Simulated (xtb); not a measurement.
xtb input (GFN1-xTB):

```bash
xtb mol.xyz --gfn 1 --sp --chrg 0 --uhf 0
```
mol.xyz:
```
9

S     -0.00745418     0.00930076     1.18886061
C     -0.00314603     1.23475990    -0.01554078
C      0.00321953    -1.23485160     0.00381953
C      0.00610781     0.70120956    -1.27203811
C      0.00977370    -0.72102529    -1.26088861
H     -0.00764255     2.27441778     0.26701165
H      0.00407084    -2.26996127     0.30263693
H      0.01016329     1.29868792    -2.17207880
H      0.01694535    -1.33251200    -2.15145173
```

Output:

```
-----------------------------------------------------------
     |                   =====================                   |
     |                           x T B                           |
     |                   =====================                   |
     |                         S. Grimme                         |
     |          Mulliken Center for Theoretical Chemistry        |
     |                    University of Bonn                     |
      -----------------------------------------------------------

   xtb is free software: you can redistribute it and/or modify it under
   the terms of the GNU Lesser General Public License as published by
   the Free Software Foundation, either version 3 of the License, or
   (at your option) any later version.

   xtb is distributed in the hope that it will be useful,
   but WITHOUT ANY WARRANTY; without even the implied warranty of
   MERCHANTABILITY or FITNESS FOR A PARTICULAR PURPOSE.  See the
   GNU Lesser General Public License for more details.

   Cite this work as:
   * C. Bannwarth, E. Caldeweyher, S. Ehlert, A. Hansen, P. Pracht,
     J. Seibert, S. Spicher, S. Grimme, WIREs Comput. Mol. Sci., 2020, 11,
     e01493. DOI: 10.1002/wcms.1493

   for GFN2-xTB:
   * C. Bannwarth, S. Ehlert and S. Grimme., J. Chem. Theory Comput., 2019,
     15, 1652-1671. DOI: 10.1021/acs.jctc.8b01176
   for GFN1-xTB:
   * S. Grimme, C. Bannwarth, P. Shushkov, J. Chem. Theory Comput., 2017,
     13, 1989-2009. DOI: 10.1021/acs.jctc.7b00118
   for GFN0-xTB:
   * P. Pracht, E. Caldeweyher, S. Ehlert, S. Grimme, ChemRxiv, 2019, preprint.
     DOI: 10.26434/chemrxiv.8326202.v1
   for GFN-FF:
   * S. Spicher and S. Grimme, Angew. Chem. Int. Ed., 2020, 59, 15665-15673.
     DOI: 10.1002/anie.202004239

   for ALPB and GBSA implicit solvation:
   * S. Ehlert, M. Stahn, S. Spicher, S. Grimme, J. Chem. Theory Comput.,
     2021, 17, 4250-4261. DOI: 10.1021/acs.jctc.1c00471

   for ddCOSMO and CPCM-X implicit solvation:
   * M. Stahn, S. Ehlert, S. Grimme, J. Phys. Chem. A,
     2023, XX, XXXX-XXXX. DOI: 10.1021/acs.jpca.3c04382

   for DFT-D4:
   * E. Caldeweyher, C. Bannwarth and S. Grimme, J. Chem. Phys., 2017,
     147, 034112. DOI: 10.1063/1.4993215
   * E. Caldeweyher, S. Ehlert, A. Hansen, H. Neugebauer, S. Spicher,
     C. Bannwarth and S. Grimme, J. Chem. Phys., 2019, 150, 154122.
     DOI: 10.1063/1.5090222
   * E. Caldeweyher, J.-M. Mewes, S. Ehlert and S. Grimme, Phys. Chem. Chem. Phys.
     2020, 22, 8499-8512. DOI: 10.1039/D0CP00502A

   for sTDA-xTB:
   * S. Grimme and C. Bannwarth, J. Chem. Phys., 2016, 145, 054103.
     DOI: 10.1063/1.4959605

   in the mass-spec context:
   * V. Asgeirsson, C. Bauer and S. Grimme, Chem. Sci., 2017, 8, 4879.
[...]

 SCC (total)                   0 d,  0 h,  0 min,  0.013 sec
 SCC setup                      ...        0 min,  0.000 sec (  1.349%)
 Dispersion                     ...        0 min,  0.000 sec (  0.616%)
 classical contributions        ...        0 min,  0.000 sec (  0.269%)
 integral evaluation            ...        0 min,  0.003 sec ( 24.337%)
 iterations                     ...        0 min,  0.004 sec ( 29.808%)
 molecular gradient             ...        0 min,  0.005 sec ( 41.021%)
 printout                       ...        0 min,  0.000 sec (  2.369%)

         :::::::::::::::::::::::::::::::::::::::::::::::::::::
         ::                     SUMMARY                     ::
         :::::::::::::::::::::::::::::::::::::::::::::::::::::
         :: total energy             -14.279529367631 Eh    ::
         :: gradient norm              0.014245514722 Eh/a0 ::
         :: HOMO-LUMO gap              4.147650241321 eV    ::
         ::.................................................::
         :: SCC energy               -14.478220027462 Eh    ::
         :: -> electrostatic           0.001021730098 Eh    ::
         :: repulsion energy           0.202129141988 Eh    ::
         :: dispersion energy         -0.003438482158 Eh    ::
         :: halogen bond corr.         0.000000000000 Eh    ::
         :: add. restraining           0.000000000000 Eh    ::
         :: total charge               0.000000000000 e     ::
         :::::::::::::::::::::::::::::::::::::::::::::::::::::

           -------------------------------------------------
          |                Property Printout                |
           -------------------------------------------------

    * Orbital Energies and Occupations

         #    Occupation            Energy/Eh            Energy/eV
      -------------------------------------------------------------
         1        2.0000           -0.8956183             -24.3710
         2        2.0000           -0.6572842             -17.8856
         3        2.0000           -0.6367086             -17.3257
         4        2.0000           -0.6016940             -16.3729
         5        2.0000           -0.5897047             -16.0467
         6        2.0000           -0.5717865             -15.5591
         7        2.0000           -0.5114422             -13.9171
         8        2.0000           -0.5091619             -13.8550
         9        2.0000           -0.4981283             -13.5548
        10        2.0000           -0.4977515             -13.5445
        11        2.0000           -0.4787449             -13.0273
        12        2.0000           -0.4258613             -11.5883
        13        2.0000           -0.4146268             -11.2826 (HOMO)
        14                         -0.2622034              -7.1349 (LUMO)
        15                         -0.1948796              -5.3029
        16                         -0.1938270              -5.2743
        17                         -0.1313462              -3.5741
Note: The following floating-point exceptions are signalling: IEEE_DENORMAL
normal termination of xtb
        18                         -0.0946069              -2.5744
        19                         -0.0911935              -2.4815
        20                         -0.0873384              -2.3766
        21                         -0.0741292              -2.0172
        22                         -0.0483825              -1.3166
        23                         -0.0250742              -0.6823
        24                         -0.0200136              -0.5446
       ...                                ...                  ...
        33                          0.6787887              18.4708
      -------------------------------------------------------------
                  HL-Gap            0.1524233 Eh            4.1477 eV
             Fermi-level           -0.3384151 Eh           -9.2087 eV

  Mulliken/CM5 charges         n(s)   n(p)   n(d)
     1S    -0.02525 -0.06620   1.914  4.090  0.022
     2C     0.00468 -0.03410   1.053  2.943  0.000
     3C     0.00468 -0.03410   1.053  2.943  0.000
     4C    -0.06209 -0.11542   1.054  3.008  0.000
     5C    -0.06209 -0.11542   1.054  3.008  0.000
     6H     0.03719  0.09406   0.963  0.000  0.000
     7H     0.03719  0.09406   0.963  0.000  0.000
     8H     0.03285  0.08856   0.967  0.000  0.000
     9H     0.03285  0.08856   0.967  0.000  0.000

Wiberg/Mayer (AO) data.
largest (>0.10) Wiberg bond orders for each atom

 ---------------------------------------------------------------------------
     #   Z sym  total        # sym  WBO       # sym  WBO       # sym  WBO
 ---------------------------------------------------------------------------
     1  16 S    2.549 --     2 C    1.177     3 C    1.177
     2   6 C    3.956 --     4 C    1.637     1 S    1.177     6 H    0.977
                             3 C    0.135
     3   6 C    3.956 --     5 C    1.637     1 S    1.177     7 H    0.977
                             2 C    0.135
     4   6 C    3.991 --     2 C    1.637     5 C    1.277     8 H    0.972
     5   6 C    3.991 --     3 C    1.637     4 C    1.277     9 H    0.972
     6   1 H    1.002 --     2 C    0.977
     7   1 H    1.002 --     3 C    0.977
     8   1 H    1.002 --     4 C    0.972
     9   1 H    1.002 --     5 C    0.972
 ---------------------------------------------------------------------------

Topologies differ in total number of bonds
Writing topology from bond orders to xtbtopo.mol

 dipole moment from electron density (au)
     X       Y       Z
  -0.0001   0.0001   0.0153  total (Debye):    0.039

           -------------------------------------------------
          | TOTAL ENERGY              -14.279529367631 Eh   |
          | GRADIENT NORM               0.014245514722 Eh/α |
          | HOMO-LUMO GAP               4.147650241321 eV   |
           -------------------------------------------------

------------------------------------------------------------------------
------------------------------------------------------------------------
 total:
 SCF:
```
